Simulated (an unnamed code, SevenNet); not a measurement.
For rock-salt LiI, the machine-learned potential SevenNet-0 (trained on PBE and PBE+U data) gives:

```
Quantity              Result
------------------  --------
lattice constant a   6.025 Å
bulk modulus        18.9 GPa
```

What does PBE0 (plane waves, PAW; the unnamed code) give for the same quantities?


- lattice constant a: 5.982 Å (shrinks by 0.7 %)
- bulk modulus: 21.0 GPa (goes up by 11 %)

For comparison: bulk modulus 24 GPa (measured, 0 K, extrapolated to 0 K; as tabulated in Doll and Stoll (1998), arXiv:cond-mat/9801031).

Changes are worked out from the printed values.

Unless a cell is named, each level is at its own relaxed cell (SevenNet-0 27.33, PBE0 26.76 Å³/atom).

The unnamed code's density-functional and Hartree–Fock values are scalar-relativistic unless marked +SOC, with PAW data made under PBE.
